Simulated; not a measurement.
Question: InAs (zinc blende, F-43m) is relaxed with the unnamed program at the r²SCAN level (PAW). What lattice parameters of the conventional cell result?

Answer: a = 6.108 Å.

Question: Is it a metal or does it have a gap at this level?

Answer: A gap of 0.08 eV, direct.

Measured, for comparison: gap (eV) 0.44 [E0, Γ; static lattice; as given in arXiv:2302.06325] against 0.08; a (Å) 6.047 [static lattice; 0 K; as given in Daniel Mejia-Rodriguez, S. B. Trickey, Physical review. B. (2018), arXiv:1807.09216] against 6.108. The calculation is for a static lattice.

Symmetry was held in the r²SCAN relaxation. Scalar-relativistic: spin–orbit coupling is off unless named, which matters more the heavier the elements.

Potentials: the later of the program's two PAW sets.
